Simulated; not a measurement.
Given:

Sb$_{2}$Pt:
```
Sb2Pt
1.0
    6.50306     0.00000     0.00000
    0.00000     6.50306     0.00000
    0.00000     0.00000     6.50306
Pt Sb
4 8
Direct
  0.00000   0.00000   0.00000
  0.50000   0.00000   0.50000
  0.50000   0.50000   0.00000
  0.00000   0.50000   0.50000
  0.37549   0.37549   0.37549
  0.12451   0.62451   0.87549
  0.87549   0.12451   0.62451
  0.62451   0.87549   0.12451
  0.62451   0.62451   0.62451
  0.87549   0.37549   0.12451
  0.12451   0.87549   0.37549
  0.37549   0.12451   0.87549
```

This is the r²SCAN-relaxed structure.

**Question.** All from DFT-r²SCAN with PAW potentials, unless another level is named. Give the electronic character.

**Answer.** no gap, with almost no states at the Fermi level (zero-gap or semimetallic).

**Question.** Give the formation energy from the elements (no fitted shifts).

**Answer.** -0.53 eV/atom.

**Question.** Next, the gap with spin–orbit coupling?

**Answer.** none (metallic).

Space group Pa-3. Symmetry was held in the r²SCAN relaxation. The run is not spin-polarised. The measured gap is 0.11 eV (0 K or low temperature; as given in Y. Saeed, N. Singh, D. Parker et al., Journal of Applied Physics (2013), arXiv:1402.4256), which this level misses. The references are the lowest solids computed at this level, not always the standard phases. Scalar-relativistic: spin–orbit coupling is off unless named, which matters more the heavier the elements.

Potentials: the later of the program's two PAW sets.
